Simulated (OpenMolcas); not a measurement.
# CS (carbon monosulfide), step by step

We compute the energy (HF/STO-3G), then the energy (CASSCF(2,2)/STO-3G), then a single-point energy (CASPT2(2,2)/STO-3G), then the energy (NEVPT2(2,2)/STO-3G), then the energy (MRCI(2,2)/STO-3G) of CS (carbon monosulfide). 

Program for the calculation: OpenMolcas 26.06.

**The experiment to reproduce.**

NIST CCCBDB quotes, for the gas: dipole moment 1.98 D.

How close the calculation comes is told at the end.

## 1. The system as given

The species is CS (2 atoms), typed as a singlet with charge 0. SMILES: `[C-]#[S+]`. Geometry: the measured bond length.

Bond lengths: C1–S2 1.535 Å.

## 2. A single-point energy at HF/STO-3G (run 1)

The input, step1.inp:

```
* CS Hartree-Fock

&GATEWAY
 BasLib=$CurrDir
 Coord
 2
 angstrom
 C        0.000000       0.000000       0.000000
 S        0.000000       0.000000       1.534941
 Basis=STO-3G
 Group=NoSym

&SEWARD

&SCF
 PrOrbitals=1 1
```

The basis set STO-3G is read from a file made from the Basis Set Exchange's data (not shown).

On the command line:

```bash
$ export MOLCAS_MEM=1860
$ pymolcas step1.inp > step1.log
```

Standard output:

```text
--- Start Module: gateway ---

                                              &GATEWAY

                       available to each process: 1.9 GB of memory, 1 thread

 Basis Set     1 Label: C.STO-3G
 Basis set is read from library:.
 basistype.tbl is not found

 Basis Set     2 Label: S.STO-3G
 Basis set is read from library:.
 basistype.tbl is not found

++    Symmetry information:
      ---------------------

                    Character Table for C1

                             E
                    a        1  x, y, xy, Rz, z, xz, Ry, yz, Rx, I
--

++    Basis set information:
      ----------------------

      Basis set label: C.STO-3G.........

      Electronic valence basis set:
      ------------------
      Associated Effective Charge   6.000000 au
      Associated Actual Charge      6.000000 au
      Nuclear Model: Point charge

      Shell  nPrim  nBasis  Cartesian Spherical Contaminant
         s       6       2        X
         p       3       1        X

      Basis set label: S.STO-3G.........

[... 72 lines left out ...]
      Nuclear repulsion energy =   33.09639407
[... 40 lines left out ...]
++ Convergence information
                                   SCF        iterations: Energy and convergence statistics
[... 13 lines left out ...]
       Convergence after   9 Iterations
[... 3 lines left out ...]
 *                                             SCF/KS-DFT Program, Final results                                             *
 *                                                       Final Results                                                       *
[... 35 lines left out ...]
      Mulliken charges per centre and basis function type
      ---------------------------------------------------

                C1      S2
      1s       3.8108  5.8647
      2px      0.5441  3.4559
      2pz      1.2168  3.1078
      2py      0.5441  3.4559
      Total    6.1157 15.8843

      N-E     -0.1157  0.1157

      Total electronic charge=   22.000000

      Total            charge=   -0.000000
--

++    Molecular properties:
      ---------------------

      Charge (e):
                      =   -0.0000
      Dipole Moment (debye):
      Origin of the operator (angstrom)=    0.0000    0.0000    1.1161
                   X= -3.4917E-16               Y= -1.0486E-15               Z=  9.3292E-01           Total=  9.3292E-01
      Quadrupole Moment (debye*angstrom):
      Origin of the operator (angstrom)=    0.0000    0.0000    1.1161
                  XX= -1.5107E+01              XY= -1.1094E-15              XZ= -4.4897E-16              YY= -1.5107E+01
                  YZ=  6.7172E-17              ZZ= -1.9060E+01
      In traceless form (debye*angstrom)
                  XX=  1.9768E+00              XY= -1.6641E-15              XZ= -6.7346E-16              YY=  1.9768E+00
                  YZ=  1.0076E-16              ZZ= -3.9535E+00
--

--- Stop Module: scf /rc=_RC_ALL_IS_WELL_ ---

.##################.
.# Happy landing! #.
.##################.

    Timing: Wall=1.30 User=0.98 System=0.31
```

Run time: 1.5 s. Hardware: 1 thread of Arm Neoverse V1, shared host; peak memory 0.37 GiB.

## 3. The energy at CASSCF(2,2)/STO-3G (run 2)

The input, step2.input:

```
* CS CASSCF
&GATEWAY
BasLib = $CurrDir
Coord
2
angstrom
C        0.000000       0.000000       0.000000
S        0.000000       0.000000       1.534941
Basis = STO-3G
Group = NoSym
&SEWARD
&RASSCF
FileOrb = $CurrDir/step1.ScfOrb
Spin = 1
Nactel = 2 0 0
Inactive = 10
Ras2 = 2
OrbListing = Nothing
OrbAppear = Compact
```

The basis set STO-3G is read from a file made from the Basis Set Exchange's data (not shown).

On the command line:

```bash
$ export MOLCAS_MEM=1860
$ pymolcas step2.input > step2.log
```

Standard output:

```text
--- Start Module: gateway ---

                                              &GATEWAY

                       available to each process: 1.9 GB of memory, 1 thread

 Basis Set     1 Label: C.STO-3G
 Basis set is read from library:.
 basistype.tbl is not found

 Basis Set     2 Label: S.STO-3G
 Basis set is read from library:.
 basistype.tbl is not found

++    Symmetry information:
      ---------------------

                    Character Table for C1

                             E
                    a        1  x, y, xy, Rz, z, xz, Ry, yz, Rx, I
--

++    Basis set information:
      ----------------------

      Basis set label: C.STO-3G.........

      Electronic valence basis set:
      ------------------
      Associated Effective Charge   6.000000 au
      Associated Actual Charge      6.000000 au
      Nuclear Model: Point charge

      Shell  nPrim  nBasis  Cartesian Spherical Contaminant
         s       6       2        X
         p       3       1        X

      Basis set label: S.STO-3G.........

[... 141 lines left out ...]
                                         RASSCF iterations: Energy and convergence statistics
[... 17 lines left out ...]
      Note: transformation to natural orbitals
[... 3 lines left out ...]
      energy=    -430.481398
[... 4 lines left out ...]
      Natural orbitals and occupation numbers for root  1
[... 6 lines left out ...]
++    Final optimization conditions:
[... 13 lines left out ...]
      Final state energy(ies):
[... 3 lines left out ...]
      Von Neumann Entropy (Root   1) =  0.09636
[... 13 lines left out ...]
      N-E     -0.1063  0.1063

      Total electronic charge=   22.000000

      Total            charge=   -0.000000
--

      Expectation values of various properties for root number:  1
      -----------------------------------------------------------

++    Molecular properties:
      ---------------------

      Charge (e):
                      =   -0.0000
      Dipole Moment (debye):
      Origin of the operator (angstrom)=    0.0000    0.0000    1.1161
                   X=  5.0688E-15               Y=  1.4508E-12               Z=  7.9789E-01           Total=  7.9789E-01
      Quadrupole Moment (debye*angstrom):
      Origin of the operator (angstrom)=    0.0000    0.0000    1.1161
                  XX= -1.5088E+01              XY= -2.3073E-04              XZ= -6.8189E-15              YY= -1.5150E+01
                  YZ= -2.8993E-12              ZZ= -1.8870E+01
      In traceless form (debye*angstrom)
                  XX=  1.9222E+00              XY= -3.4610E-04              XZ= -1.0228E-14              YY=  1.8290E+00
                  YZ= -4.3489E-12              ZZ= -3.7512E+00
--

      Average orbitals are written to the RASORB file
      Natural orbitals for root   1 are written to the RASORB.1 file
      Spin density orbitals for root   1 are written to the SPDORB.1 file

--- Stop Module: rasscf /rc=_RC_ALL_IS_WELL_ ---

.##################.
.# Happy landing! #.
.##################.

    Timing: Wall=1.46 User=1.08 System=0.37
```

Wall time 1.7 s (1 thread of Arm Neoverse V1, shared host); peak memory 0.37 GiB.

## 4. A single-point energy at CASPT2(2,2)/STO-3G (run 3)

The input, step3.input:

```
&GATEWAY
  BasLib=$CurrDir
  Coord
  2
  angstrom
  C        0.000000       0.000000       0.000000
  S        0.000000       0.000000       1.534941
  Basis=STO-3G
  Group=NoSym

&SEWARD

&RASSCF
  FileOrb=$CurrDir/step2.RasOrb
  Spin=1
  Nactel=2 0 0
  Inactive=10
  Ras2=2
  OrbListing=Nothing
  OrbAppear=Compact

&CASPT2
  Imaginary=0.1
  Frozen=6
```

The basis set STO-3G is read from a file made from the Basis Set Exchange's data (not shown).

On the command line:

```bash
$ export MOLCAS_MEM=1860
$ pymolcas step3.input > step3.log
```

Standard output:

```text
--- Start Module: gateway ---

                                              &GATEWAY

                       available to each process: 1.9 GB of memory, 1 thread

 Basis Set     1 Label: C.STO-3G
 Basis set is read from library:.
 basistype.tbl is not found

 Basis Set     2 Label: S.STO-3G
 Basis set is read from library:.
 basistype.tbl is not found

++    Symmetry information:
      ---------------------

                    Character Table for C1

                             E
                    a        1  x, y, xy, Rz, z, xz, Ry, yz, Rx, I
--

++    Basis set information:
      ----------------------

      Basis set label: C.STO-3G.........

      Electronic valence basis set:
      ------------------
      Associated Effective Charge   6.000000 au
      Associated Actual Charge      6.000000 au
      Nuclear Model: Point charge

      Shell  nPrim  nBasis  Cartesian Spherical Contaminant
         s       6       2        X
         p       3       1        X

      Basis set label: S.STO-3G.........

[... 150 lines left out ...]
      Convergence after  4 iterations
[... 11 lines left out ...]
      energy=    -430.481398
[... 8 lines left out ...]
      *                                                    Final results                                                     *
[... 16 lines left out ...]
      Final state energy(ies):
[... 32 lines left out ...]
      Dipole Moment (debye):
[... 24 lines left out ...]
 ###    WARNING: User changed nr of frozen orbitals.                         ###
[... 84 lines left out ...]
  FINAL CASPT2 RESULT:
[... 7 lines left out ...]
      Reference weight:           0.92784
[... 1 line left out ...]
      Contributions to the CASPT2 correlation energy
      Active & Virtual Only:         -0.0050383653
      One Inactive Excited:          -0.0008513976
      Two Inactive Excited:          -0.1080154626

++ Denominators, etc.
--------------------------------------------------------------------------------------------------------------
 Report on small energy denominators, large coefficients, and large energy contributions.
CASE  SYMM ACTIVE-MIX  NON-ACTIVE INDICES          DENOMINATOR     RHS VALUE       COEFFICIENT     CONTRIBUTION
VJTIP    1  Mu1.0001  In1.009 In1.009               1.29411551      0.11918679     -0.09156566     -0.01091342
VJAIP    1  Mu1.0001  Se1.014 In1.009 In1.007       2.24282674      0.07808477     -0.03492941     -0.00272745
VJAIP    1  Mu1.0001  Se1.014 In1.009 In1.008       1.72031642     -0.08374580      0.04872745     -0.00408072
[... 10 lines of this table left out ...]
BJAIM    1  Se1.013 In1.008 Se1.013 In1.010         1.73626083      0.14243768     -0.08303789     -0.01182773
--

   (Skipping property calculation,
    use PROP keyword to activate)
--

  Total CASPT2 energies:
::    CASPT2 Root  1     Total energy:   -430.59586205

  A NEW JOBIPH FILE NAMED 'JOBMIX' IS PREPARED.
********************************************************************************
--- Stop Module: caspt2 /rc=_RC_ALL_IS_WELL_ ---

.##################.
.# Happy landing! #.
.##################.

    Timing: Wall=1.41 User=1.13 System=0.27
```

Wall time 1.6 s (1 thread of Arm Neoverse V1, shared host); peak memory 0.37 GiB.

## 5. The energy at NEVPT2(2,2)/STO-3G (run 4)

The input, step4.inp:

```
>>> EXPORT MOLCAS_PRINT=2
&GATEWAY
BasLib=$CurrDir
Coord
2
angstrom
C        0.000000       0.000000       0.000000
S        0.000000       0.000000       1.534941
Basis=STO-3G
Group=NoSym
&SEWARD
&RASSCF
FileOrb=$CurrDir/step2.RasOrb
Spin=1
Nactel=2 0 0
Inactive=10
Ras2=2
OrbListing=Nothing
OrbAppear=Compact
&CASPT2
SC-NEVPT2
Frozen=6
```

The basis set STO-3G is read from a file made from the Basis Set Exchange's data (not shown).

On the command line:

```bash
$ export MOLCAS_MEM=1860
$ pymolcas step4.inp > step4.log
```

Standard output:

```text
--- Start Module: gateway ---

                                              &GATEWAY

                       available to each process: 1.9 GB of memory, 1 thread

 Basis Set     1 Label: C.STO-3G
 Basis set is read from library:.
 basistype.tbl is not found

 Basis Set     2 Label: S.STO-3G
 Basis set is read from library:.
 basistype.tbl is not found

++    Symmetry information:
      ---------------------

                    Character Table for C1

                             E
                    a        1  x, y, xy, Rz, z, xz, Ry, yz, Rx, I
--

++    Basis set information:
      ----------------------

      Basis set label: C.STO-3G.........

      Electronic valence basis set:
      ------------------
      Associated Effective Charge   6.000000 au
      Associated Actual Charge      6.000000 au
      Nuclear Model: Point charge

      Shell  nPrim  nBasis  Cartesian Spherical Contaminant
         s       6       2        X
         p       3       1        X

      Basis set label: S.STO-3G.........

[... 141 lines left out ...]
                                         RASSCF iterations: Energy and convergence statistics
[... 19 lines left out ...]
      printout of CI-coefficients larger than  0.05 for root  1
[... 5 lines left out ...]
      Natural orbitals and occupation numbers for root  1
[... 10 lines left out ...]
      RASSCF energy for state  1                   -430.48139765
[... 13 lines left out ...]
      Von Neumann Entropy (Root   1) =  0.09635
[... 42 lines left out ...]
      Spin density orbitals for root   1 are written to the SPDORB.1 file
[... 74 lines left out ...]
 Compute H0 matrices for state    1
[... 20 lines left out ...]
      Total energy:            -430.5899308758
      Residual norm:              0.0000000000
      Reference weight:           0.93394

      Contributions to the PC-NEVPT2 correlation energy
      Active & Virtual Only:         -0.0037850837
      One Inactive Excited:          -0.0009336202
      Two Inactive Excited:          -0.1038145180

  FINAL SC-NEVPT2 RESULT:

      Reference energy:        -430.4813976540
      E2 (Non-variational):      -0.1085330646
      E2 (Variational):          -0.1085330646
      Total energy:            -430.5899307185
      Residual norm:              0.0000000000
      Reference weight:           0.93394

      Contributions to the SC-NEVPT2 correlation energy
      Active & Virtual only:         -0.0037850837
      One Inactive Excited:          -0.0009334629
      Two Inactive Excited:          -0.1038145180

   (Skip denominator check etc. with SC-NEVPT2 wavefunction)

   (Skipping property calculation,
    use PROP keyword to activate)
--

  Total SC-NEVPT2 energies:
::    SC-NEVPT2 Root  1     Total energy:   -430.58993072

  A NEW JOBIPH FILE NAMED 'JOBMIX' IS PREPARED.
********************************************************************************
--- Stop Module: caspt2 /rc=_RC_ALL_IS_WELL_ ---

.##################.
.# Happy landing! #.
.##################.

    Timing: Wall=1.36 User=1.05 System=0.31
```

It took 1.6 s on 1 thread of Arm Neoverse V1, shared host; peak memory 0.37 GiB.

## 6. The energy at MRCI(2,2)/STO-3G (run 5)

The input, step5.inp:

```
>>> EXPORT MOLCAS_PRINT=2

&GATEWAY
 BasLib=$CurrDir
 Coord
 2
 angstrom
 C        0.000000       0.000000       0.000000
 S        0.000000       0.000000       1.534941
 Basis=STO-3G
 Group=NoSym

&SEWARD

&RASSCF
 FileOrb=$CurrDir/step2.RasOrb
 Spin=1
 Nactel=2 0 0
 Inactive=10
 Ras2=2
 OrbListing=Nothing
 OrbAppear=Compact

&MOTRA
 LumOrb
 Frozen=6

&GUGA
 Electrons=10
 Spin=1
 Inactive=4
 Active=2
 CIAll=1

&MRCI
 SDCI
```

The basis set STO-3G is read from a file made from the Basis Set Exchange's data (not shown).

On the command line:

```bash
$ export MOLCAS_MEM=1860
$ pymolcas step5.inp > step5.log
```

Standard output:

```text
--- Start Module: gateway ---

                                              &GATEWAY

                       available to each process: 1.9 GB of memory, 1 thread

 Basis Set     1 Label: C.STO-3G
 Basis set is read from library:.
 basistype.tbl is not found

 Basis Set     2 Label: S.STO-3G
 Basis set is read from library:.
 basistype.tbl is not found

++    Symmetry information:
      ---------------------

                    Character Table for C1

                             E
                    a        1  x, y, xy, Rz, z, xz, Ry, yz, Rx, I
--

++    Basis set information:
      ----------------------

      Basis set label: C.STO-3G.........

      Electronic valence basis set:
      ------------------
      Associated Effective Charge   6.000000 au
      Associated Actual Charge      6.000000 au
      Nuclear Model: Point charge

      Shell  nPrim  nBasis  Cartesian Spherical Contaminant
         s       6       2        X
         p       3       1        X

      Basis set label: S.STO-3G.........

[... 150 lines left out ...]
      Convergence after  4 iterations
[... 12 lines left out ...]
      conf/sym  11     Coeff  Weight
[... 14 lines left out ...]
      RASSCF energy for state  1                   -430.48139765
[... 42 lines left out ...]
      Dipole Moment (debye):
[... 38 lines left out ...]
      Nuclear repulsion energy =   33.09639407
[... 201 lines left out ...]
          CONVERGENCE STATISTICS:
[... 11 lines left out ...]
         EXTRA-REFERENCE WEIGHT:     0.08724084
[... 5 lines left out ...]
               CORRECTED ENERGY:  -430.60122356
[... 73 lines left out ...]
  CI State   1     Total energy:   -430.59286059     QDav:     -0.01065354     QACPF:     -0.00836297
[... 130 lines left out ...]
    PROPERTY :MLTPV  2   COMPONENT:   5
     GAUGE ORIGIN:      0.00000000      0.00000000      2.10903799
             ROOT:       1
       ELECTRONIC:      0.00000000
          NUCLEAR:      0.00000000
            TOTAL:      0.00000000

    PROPERTY :MLTPV  2   COMPONENT:   6
     GAUGE ORIGIN:      0.00000000      0.00000000      2.10903799
             ROOT:       1
       ELECTRONIC:     21.97232998
          NUCLEAR:      0.00000000
            TOTAL:     21.97232998

    PROPERTY :ONEHAM     COMPONENT:   1
     GAUGE ORIGIN:      0.00000000      0.00000000      0.00000000
             ROOT:       1
       ELECTRONIC:   -662.86469305
          NUCLEAR:     33.09639407
            TOTAL:   -629.76829898

    PROPERTY :ONEHAM 0   COMPONENT:   1
     GAUGE ORIGIN:      0.00000000      0.00000000      0.00000000
             ROOT:       1
       ELECTRONIC:   -662.86469305
          NUCLEAR:     33.09639407
            TOTAL:   -629.76829898

    PROPERTY :FCKINT     COMPONENT:   1
     GAUGE ORIGIN:      0.00000000      0.00000000      0.00000000
             ROOT:       1
       ELECTRONIC:   -308.64938402
          NUCLEAR:      0.00000000
            TOTAL:   -308.64938402

--- Stop Module: mrci /rc=_RC_ALL_IS_WELL_ ---

.##################.
.# Happy landing! #.
.##################.

    Timing: Wall=1.48 User=1.12 System=0.35
```

Wall time 1.7 s (1 thread of Arm Neoverse V1, shared host); peak memory 0.37 GiB.

## 7. What came out

| quantity | value |
| --- | --- |
| run 1, HF/STO-3G: total energy | -430.47130 Eh |
| run 1, HF/STO-3G: dipole moment | 0.93 D |
| run 1, HF/STO-3G: HOMO energy | -9.27 eV |
| run 1, HF/STO-3G: LUMO energy | 6.84 eV |
| run 1, HF/STO-3G: HOMO–LUMO gap | 16.11 eV |
| run 2, CASSCF(2,2)/STO-3G: total energy | -430.48140 Eh |
| run 2, CASSCF(2,2)/STO-3G: dipole moment (CASSCF density) | 0.80 D |
| run 3, CASPT2(2,2)/STO-3G: total energy | -430.59586 Eh |
| run 3, CASPT2(2,2)/STO-3G: dipole moment (CASSCF density) | 0.80 D |
| run 4, NEVPT2(2,2)/STO-3G: total energy | -430.58993 Eh |
| run 4, NEVPT2(2,2)/STO-3G: dipole moment (CASSCF density) | 0.80 D |
| run 5, MRCI(2,2)/STO-3G: total energy | -430.59286 Eh |
| run 5, MRCI(2,2)/STO-3G: dipole moment (CASSCF density) | 0.80 D |

At HF/STO-3G: Experiment gives 1.98 D for the dipole moment (NIST CCCBDB), so the computed value is 1.05 D (53 %) too low.
